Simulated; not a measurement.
Chalcopyrite ZnSiP₂ was calculated with HSE06 (PAW).

Settings: plane-wave cutoff 460 eV, 6×6×6 k mesh, Fermi–Dirac smearing 0.01 eV, scalar-relativistic PAW data made under PBE.

Computed at the level's own relaxed cell.

Give the computed equilibrium lattice constant a, c axis length and band gap.


- equilibrium lattice constant a = 5.402 Å
- c axis length = 10.466 Å
- band gap = 2.01 eV (on the SCF k mesh) (direct)

Measured, for comparison: band gap 2.1 eV (temperature not stated, not corrected to a static lattice, single crystal, optical, our sources range from 2.07 to 2.30; as tabulated in Martinez et al. (2015), arXiv:1506.05371); lattice constant a 5.399 Å, lattice parameter c 10.450 Å (293 K, not corrected to a static lattice; as tabulated in Martinez et al. (2015), arXiv:1506.05371). Computed (rounded) less measured: lattice constant a +0.1 %, lattice parameter c +0.2 %.

Static lattice: no zero-point or thermal effects.

Computing time: around 110 core-minutes (rough).
